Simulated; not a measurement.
**MgHO (doublet): one geometry, many settings at scale of all distances = 2.024**

What do other methods and options give for MgHO (doublet) at this geometry, and how long do they take?

Program: an electronic-structure code, Gaussian basis. Level of theory: the settings change from run to run. These are calculated values, not measurements.

28 further runs of the same task are left out: 8 for a known fault of the program, 20 that didn't finish.

### Step 1. What is computed

The geometry derives from a PBE0/def2-TZVP stationary point (not a proven minimum). All distances are scaled together.

3 atoms, charge 0, spin multiplicity 2.

Atoms are counted from 1 here; the program's logs count them from 0.

No contacts short enough for the rule that draws bonds.

### Step 2. CCSD on ROHF/STO-3G

Contents of in.yaml:

```yaml
crystal:
  periodic: [false, false, false]
  atoms:
    - {symbol: O, position_ang: [0.000000, 0.000000, 0.553564]}
    - {symbol: Mg, position_ang: [0.000000, 0.000000, -3.025475]}
    - {symbol: H, position_ang: [0.000000, 0.000000, 2.471911]}
basis:
  gaussian: {orbitals: STO-3G}
magnetization: {spin_polarized: false, initial_magnetization: 1}
correlation: {method: ccsd, electrons: outside_noble_gas}
accuracy: high
output: {forces: true}
```

Started as:

```console
dft run in.yaml --threads 1 --pin off --events-out ev --progress --plain --max-ram 2393MiB
```

Output, cut to the lines that bear on the results:

```text
Functional definition: HF
  name "HF"
  cite "Fock, Z. Phys. 61, 126 (1930) doi:10.1007/BF01340294"
  parent pbe
[...]
218 factors; integrals over basis functions are off by at most 2.3e-7 eV
[...]
mean field -7378.02047746 eV, -271.1372515447 hartree, gradient 9.3e-9 eV, S^2 0.750000; 9 other end points of the search recorded, 0 dependent functions left out
[...]
determinant -7378.02047746 eV, -271.1372515447 hartree, with singles and doubles -7380.27055654 eV, -271.2199404260 hartree
determinant -7377.77331234 eV, -271.1281683940 hartree, with singles and doubles -7380.13638900 eV, -271.2150098598 hartree
determinant -7377.59654120 eV, -271.1216721747 hartree, with singles and doubles -7383.11198387 eV, -271.3243609544 hartree
determinant -7374.69622300 eV, -271.0150874465 hartree, with singles and doubles -7376.49604802 eV, -271.0812297960 hartree
determinant -7377.59654120 eV, -271.1216721747 hartree, with singles and doubles -7383.24840566 eV, -271.3293743624 hartree
[...]
determinant -7377.55355811 eV, -271.1200925751 hartree, with singles and doubles -7383.10196617 eV, -271.3239928104 hartree
determinant -7377.55355811 eV, -271.1200925751 hartree, with singles and doubles -7383.25071547 eV, -271.3294592465 hartree
unrestricted determinant -7381.96087920 eV, -271.2820586379 hartree, S^2 1.6743
6 core orbitals not correlated: weight in the atoms' cores, before any rotation towards them, 1.000 or more for the frozen orbitals, at most 0.000 for the correlated occupied ones
reference -7377.59654120 eV, -271.1216721747 hartree; 5, 4 occupied and 4, 5 virtual orbitals, 218 factors
second order -2.91809819 eV of doubles, -0.01789076 eV of singles
cycle   1  -5.65186381 eV  change    6.5e-7 eV  update   8.1e-7
[...]
cycle  22  -5.65185893 eV  change  -8.8e-11 eV  update  9.8e-11
WARN: these amplitudes may be one of several solutions (largest doubles amplitude 0.55, level shift 10.00 eV)
[...]
Total energy: -7383.24840013 eV, -271.3293741594 hartree
Atom 0 at     0.000000     0.000000     0.553564 Å, force    -0.000000     0.000000     1.542174 eV/Å
Atom 1 at     0.000000     0.000000    -3.025475 Å, force     0.000000    -0.000000     0.004303 eV/Å
Atom 2 at     0.000000     0.000000     2.471911 Å, force     0.000000    -0.000000    -1.546477 eV/Å
Dipole moment:    -0.000000     0.000000     0.019720 e Å
```

It took 1.2 s on 1 thread of Arm Neoverse V1, shared host.

From the report: correlation -5.6519 eV; T1 0.064; largest double amplitude 0.55. The report flags that the cluster equations may have other roots.

### Step 3. BCCD(T)/6-31G*

in.yaml: that of step 2 with these lines changed.

```diff
@@ -7,6 +7,7 @@
 basis:
-  gaussian: {orbitals: STO-3G}
+  gaussian: {orbitals: "6-31G*"}
 magnetization: {spin_polarized: false, initial_magnetization: 1}
-correlation: {method: ccsd, electrons: outside_noble_gas}
-accuracy: high
+hamiltonian: {xc: {name: PBE}}
+correlation: {method: bccd_t, electrons: outside_noble_gas}
+scf: {omitted_lower_state_checks: [cluster_reference]}
 output: {forces: true}
```

Same command.

Output, cut to the lines that bear on the results:

```text
Functional definition: PBE
  name "PBE"
  cite "Perdew, Burke & Ernzerhof, Phys. Rev. Lett. 77, 3865 (1996) doi:10.1103/PhysRevLett.77.3865"
  parent pbe
[...]
294 factors; integrals over basis functions are off by at most 6.1e-4 eV
[...]
mean field -7494.92392987 eV, -275.4333741810 hartree, gradient 2.1e-6 eV, S^2 0.750000; 12 other end points of the search recorded, 0 dependent functions left out
6 core orbitals not correlated: weight in the atoms' cores, before any rotation towards them, 1.000 or more for the frozen orbitals, at most 0.000 for the correlated occupied ones
reference -7476.32405835 eV, -274.7498415098 hartree; 5, 4 occupied and 25, 26 virtual orbitals, 294 factors
second order -6.02336795 eV of doubles, -0.51326519 eV of singles
cycle   1  -6.64423291 eV  change   -5.9e-1 eV  update   1.4e-1
[...]
cycle  37  -7.71197246 eV  change    2.1e-7 eV  update   1.3e-7
perturbative correction -0.12903765 eV, -0.0047420461 hartree
WARN: these amplitudes may be one of several solutions (largest doubles amplitude 0.15, level shift 1.68 eV)
[...]
Total energy: -7484.16506846 eV, -275.0379933165 hartree
Atom 0 at     0.000000     0.000000     0.553564 Å, force    -0.000000    -0.000000     1.945137 eV/Å
Atom 1 at     0.000000     0.000000    -3.025475 Å, force     0.000000     0.000000     0.022564 eV/Å
Atom 2 at     0.000000     0.000000     2.471911 Å, force     0.000000     0.000000    -1.967700 eV/Å
Dipole moment:    -0.000000     0.000000     0.177058 e Å
Checks for a lower state left out: cluster_reference
```

Wall time 13 s (1 thread of Arm Neoverse V1, shared host).

From the report: correlation -7.8410 eV; largest double amplitude 0.15. The report flags that the cluster equations may have other roots.

### Step 4. CASSCF(5,4)/6-31G

Contents of in.yaml:

```yaml
crystal:
  periodic: [false, false, false]
  atoms:
    - {symbol: O, position_ang: [0.000000, 0.000000, 0.553564]}
    - {symbol: Mg, position_ang: [0.000000, 0.000000, -3.025475]}
    - {symbol: H, position_ang: [0.000000, 0.000000, 2.471911]}
basis:
  gaussian: {orbitals: 6-31G}
magnetization: {spin_polarized: false, initial_magnetization: 1}
correlation: {active_space: {window: {electrons: 5, orbitals: 4}}}
output: {forces: true}
```

Launched as before.

Output, cut to the lines that bear on the results:

```text
Functional definition: HF
  name "HF"
  cite "Fock, Z. Phys. 61, 126 (1930) doi:10.1007/BF01340294"
  parent pbe
[...]
239 factors; integrals over basis functions are off by at most 3.5e-4 eV
[...]
mean field -7476.91005704 eV, -274.7713765646 hartree, gradient 1.2e-6 eV, S^2 0.750000; 14 other end points of the search recorded, 0 dependent functions left out
reference -7476.91005704 eV, -274.7713765646 hartree; 11, 10 occupied and 13, 14 virtual orbitals, 239 factors
state -7480.02271131 eV, -274.8857644992 hartree
[...]
Total energy: -7480.02271131 eV, -274.8857644992 hartree
Atom 0 at     0.000000     0.000000     0.553564 Å, force     0.000000    -0.000000     1.431199 eV/Å
Atom 1 at     0.000000     0.000000    -3.025475 Å, force    -0.000000     0.000000    -0.071091 eV/Å
Atom 2 at     0.000000     0.000000     2.471911 Å, force    -0.000000     0.000000    -1.360108 eV/Å
Dipole moment:     0.000000    -0.000000     0.142783 e Å
```

Run time: 1.6 s. Hardware: 1 thread of Arm Neoverse V1, shared host.

From the report: 24 determinants; active occupations 2.00, 1.53, 1.00, 0.47.

### Step 5. NEVPT2(3,10)/6-31G

in.yaml: that of step 4 with these lines changed.

```diff
@@ -9,3 +9,2 @@
 magnetization: {spin_polarized: false, initial_magnetization: 1}
-correlation: {active_space: {window: {electrons: 5, orbitals: 4}}}
-output: {forces: true}
+correlation: {method: sc_nevpt2, electrons: valence, active_space: {window: {electrons: 3, orbitals: 10}}}
```

Launched as before.

Output, cut to the lines that bear on the results:

```text
Functional definition: HF
  name "HF"
  cite "Fock, Z. Phys. 61, 126 (1930) doi:10.1007/BF01340294"
  parent pbe
[...]
239 factors; integrals over basis functions are off by at most 3.5e-4 eV
[...]
mean field -7476.91005704 eV, -274.7713765646 hartree, gradient 1.2e-6 eV, S^2 0.750000; 14 other end points of the search recorded, 0 dependent functions left out
reference -7476.91005704 eV, -274.7713765646 hartree; 11, 10 occupied and 13, 14 virtual orbitals, 239 factors
state -7480.17322804 eV, -274.8912958871 hartree
state -7480.17322804 eV, -274.8912958871 hartree; corrected -7482.02696275 eV, -274.9594193809 hartree
state -7477.77916945 eV, -274.8033158564 hartree
state -7477.77916945 eV, -274.8033158564 hartree; corrected -7481.02020065 eV, -274.9224215564 hartree
state -7480.17322804 eV, -274.8912958871 hartree; corrected -7482.02696275 eV, -274.9594193809 hartree
state -7477.33492100 eV, -274.7869900271 hartree
state -7477.33492100 eV, -274.7869900271 hartree; corrected -7479.42184069 eV, -274.8636829111 hartree
state -7480.17322804 eV, -274.8912958871 hartree; corrected -7482.02696275 eV, -274.9594193809 hartree
WARN: 4 active orbitals are nearly empty or full. The corrections depend on them more than the energy does, and are more stable in an active space without them
Total energy: -7482.02696275 eV, -274.9594193809 hartree
```

It took 21 s on 1 thread of Arm Neoverse V1, shared host.

From the report: 450 determinants; active occupations 1.55, 1.00, 0.45, 0.00, 0.00, 0.00, 0.00, 0.00, 0.00, 0.00. 

### Step 6. BCCD on UHF/6-31G

Contents of in.yaml:

```yaml
crystal:
  periodic: [false, false, false]
  atoms:
    - {symbol: O, position_ang: [0.000000, 0.000000, 0.553564]}
    - {symbol: Mg, position_ang: [0.000000, 0.000000, -3.025475]}
    - {symbol: H, position_ang: [0.000000, 0.000000, 2.471911]}
basis:
  gaussian: {orbitals: 6-31G}
magnetization: {spin_polarized: true, initial_magnetization: 1}
correlation: {method: bccd, electrons: outside_noble_gas, diis_vectors: 2}
output: {forces: true}
```

Launched as before.

Output, cut to the lines that bear on the results:

```text
Functional definition: HF
  name "HF"
  cite "Fock, Z. Phys. 61, 126 (1930) doi:10.1007/BF01340294"
  parent pbe
[...]
239 factors; integrals over basis functions are off by at most 3.5e-4 eV
[...]
mean field -7479.72138254 eV, -274.8746908712 hartree, gradient 5.8e-6 eV, S^2 1.662244; 46 other end points of the search recorded, 0 dependent functions left out
determinant -7479.72138254 eV, -274.8746908712 hartree, with singles and doubles -7482.40589067 eV, -274.9733447254 hartree
determinant -7479.18690977 eV, -274.8550493590 hartree, with singles and doubles -7481.69455201 eV, -274.9472035117 hartree
determinant -7478.65178525 eV, -274.8353838956 hartree, with singles and doubles -7481.84177040 eV, -274.9526136876 hartree
determinant -7478.08438060 eV, -274.8145321595 hartree, with singles and doubles -7481.16072375 eV, -274.9275856848 hartree
[...]
determinant -7476.05282371 eV, -274.7398738207 hartree, with singles and doubles -7479.17493321 eV, -274.8546092286 hartree
6 core orbitals not correlated: weight in the atoms' cores, before any rotation towards them, 1.000 or more for the frozen orbitals, at most 0.000 for the correlated occupied ones
reference -7479.72138254 eV, -274.8746908712 hartree; 5, 4 occupied and 13, 14 virtual orbitals, 239 factors
second order -1.95752225 eV of doubles, -0.00000000 eV of singles
cycle   1  -2.69563814 eV  change   -1.1e-2 eV  update   1.7e-2
[...]
cycle   6  -2.83002935 eV  change   -2.5e-7 eV  update   1.7e-7
[...]
Total energy: -7482.55141190 eV, -274.9786925317 hartree
Atom 0 at     0.000000     0.000000     0.553564 Å, force    -0.000000    -0.000000     1.667817 eV/Å
Atom 1 at     0.000000     0.000000    -3.025475 Å, force     0.000000     0.000000    -0.027035 eV/Å
Atom 2 at     0.000000     0.000000     2.471911 Å, force    -0.000000     0.000000    -1.640782 eV/Å
Dipole moment:    -0.000000     0.000000     0.168382 e Å
```

Run time: 4.4 s. Hardware: 1 thread of Arm Neoverse V1, shared host.

From the report: ⟨S²⟩ of the determinant 1.662 (pure doublet: 0.75); correlation -2.8300 eV; largest double amplitude 0.23. The determinant is far from a pure spin state, so its energy mixes those of several spin states (harmless only where they are near-degenerate, as at dissociation).

(Continued in part 2 of 2.)
